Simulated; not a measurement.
With plane-wave PAW r²SCAN, Ti5Si3 in the hexagonal phase (P6_3/mcm; Ti on 4d, Ti on 6g, Si on 6g) relaxes to a = 7.448 Å, c = 5.110 Å. Its formation energy from the elements is -0.80 eV/atom, with no fitted shifts.

Electronic character: metallic (no gap).

Measured, for comparison: ΔH_f (eV/atom) -0.76 [room temperature; 298 K; as given in Amanda Wang, Ryan Kingsbury, Matthew McDermott et al., Scientific Reports (2021), doi:10.1038/s41598-021-94550-5] against -0.80. The calculation is for a static lattice.

The workflow started from a Materials Project entry (that database holds measured and hypothetical structures alike); the Crystallography Open Database files this formula in space group No. 193, but the cells were not matched. Whether it is the stable phase at ambient conditions was not checked. The r²SCAN relaxation kept the symmetry of its start; its stability against distortions is not shown here. No spin polarisation was allowed. The references are the lowest solids computed at this level, not always the standard phases.

Potentials: the earlier of the program's two PAW sets. The files were generated under PBE; for other functionals the program regenerates the frozen cores, and for LDA and PBEsol the local potential too.
